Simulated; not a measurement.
**AlH₃+ (quartet): trial inputs and their diagnosis**

2 inputs are run for AlH₃+ (quartet) as typed; the log has to tell whether the result can be used and what must change.

The runs use an electronic-structure code, Gaussian basis; the settings change from run to run.

18 further runs of the same task are left out: 9 for a known fault of the program, 5 that didn't finish, 4 set aside as unsound or not needed.

## 1. The system

The geometry is a PBE0/def2-TZVP stationary point (not a proven minimum) of the parent state, kept for this charge and spin.

4 atoms, charge 1, spin multiplicity 4.

Atoms are counted from 1 here; the program's logs count them from 0.

Bond lengths: Al1–H2 1.560 Å, Al1–H3 1.560 Å. Angles: H2–Al1–H3 167.6°.

## 2. Attempt 1

Input file in.yaml:

```yaml
crystal:
  periodic: [false, false, false]
  atoms:
    - {symbol: Al, position_ang: [0.000000, 0.057143, 0.000000]}
    - {symbol: H, position_ang: [0.000000, 0.226182, -1.551199]}
    - {symbol: H, position_ang: [0.000000, 0.226189, 1.551197]}
    - {symbol: H, position_ang: [0.000000, -1.982029, 0.000004]}
basis:
  gaussian: {orbitals: def2-SVP}
total_charge: 1
magnetization: {spin_polarized: false, initial_magnetization: 3}
correlation: {method: sc_nevpt2, electrons: outside_noble_gas, active_space: {window: {electrons: 5, orbitals: 5}, states: [{multiplicity: 4, weights: [0]}]}}
```

The run is started by

```console
$ dft run in.yaml --threads 1 --pin off --events-out ev --progress --plain --max-ram 2393MiB
```

The log of the run:

```text
Error: set 0 asks for 1 states and needs as many positive weights; it has [0.0]
```

It took 0.06 s on 1 thread of Intel Xeon at 2.50GHz, shared host.

**Diagnosis.** The run was refused. The list of states asked for (weights, spin or count) can't be met. To mend it, mend what the message names.

## 3. Attempt 2

Input file in.yaml:

```yaml
crystal:
  periodic: [false, false, false]
  atoms:
    - {symbol: Al, position_ang: [0.300000, 0.276182, -1.251199]}
    - {symbol: H, position_ang: [0.000000, 0.226182, -1.551199]}
    - {symbol: H, position_ang: [0.000000, 0.226189, 1.551197]}
    - {symbol: H, position_ang: [0.000000, -1.982029, 0.000004]}
basis:
  gaussian: {orbitals: def2-SVP}
total_charge: 1
magnetization: {spin_polarized: false, initial_magnetization: 3}
correlation: {method: fic_mrcisd_q, electrons: outside_noble_gas, active_space: {window: {electrons: 5, orbitals: 5}}}
accuracy: high
```

The command is unchanged.

The log of the run, cut to the lines that bear on the results:

```text
Functional definition: HF
  name "HF"
  cite "Fock, Z. Phys. 61, 126 (1930) doi:10.1007/BF01340294"
  parent pbe
[...]
569 factors; integrals over basis functions are off by at most 3.7e-9 eV
[...]
mean field -6536.48146860 eV, -240.2112633847 hartree, gradient 2.8e-8 eV, S^2 3.750000; 3 other end points of the search recorded, 0 dependent functions left out
reference -6536.48146860 eV, -240.2112633847 hartree; 9, 6 occupied and 24, 27 virtual orbitals, 569 factors
state -6536.85994020 eV, -240.2251719597 hartree
contracted CI cycle   1: correlation 0.00000000 eV, 0.0000000000 hartree, residual 6.18e0 eV
contracted CI cycle   2: correlation -0.98413415 eV, -0.0361662628 hartree, residual 1.79e0 eV
contracted CI cycle   3: correlation -1.05980308 eV, -0.0389470448 hartree, residual 5.65e-1 eV
contracted CI cycle   4: correlation -1.06756817 eV, -0.0392324067 hartree, residual 1.99e-1 eV
[...]
contracted CI cycle   8: correlation -1.06869152 eV, -0.0392736891 hartree, residual 6.30e-3 eV
contracted CI cycle   9: correlation -1.06869253 eV, -0.0392737259 hartree, residual 2.59e-3 eV
contracted CI cycle  10: correlation -1.06869273 eV, -0.0392737335 hartree, residual 1.33e-3 eV
contracted CI cycle  11: correlation -1.06869283 eV, -0.0392737371 hartree, residual 1.15e-3 eV
contracted CI cycle  12: correlation -1.06869288 eV, -0.0392737390 hartree, residual 6.44e-4 eV
contracted CI cycle  13: correlation -1.06869289 eV, -0.0392737394 hartree, residual 2.17e-4 eV
contracted CI cycle  14: correlation -1.06869289 eV, -0.0392737394 hartree, residual 6.77e-5 eV
contracted CI cycle  15: correlation -1.06869289 eV, -0.0392737394 hartree, residual 2.10e-5 eV
contracted CI cycle  16: correlation -1.06869289 eV, -0.0392737394 hartree, residual 6.86e-6 eV
state -6536.85994020 eV, -240.2251719597 hartree; corrected -6537.97208462 eV, -240.2660425131 hartree
Total energy: -6537.97208462 eV, -240.2660425131 hartree
```

Wall time 2.8 s (1 thread of Intel Xeon at 2.50GHz, shared host).

**Diagnosis.** The run converged, which proves nothing about the input. One atom lies on top of another. The shortest distance is 0.43 Å, against 1.56 Å in the geometry of step 1. Its energy belongs to another geometry. Cure: restore its position.

## 4. How the runs ended

```tsv
attempt	level	ended	cause	time
1	NEVPT2(5,5)/def2-SVP	refused	the list of states asked for (weights, spin or count) can't be met	0.06 s
2	MRCISD+Q(5,5)/def2-SVP	converged	one atom lies on top of another	2.8 s
```

1 refused, 1 converged. The input that converges on a wrong geometry or spin is the dangerous one: no error points at it, so geometry and ⟨S²⟩ have to be checked.
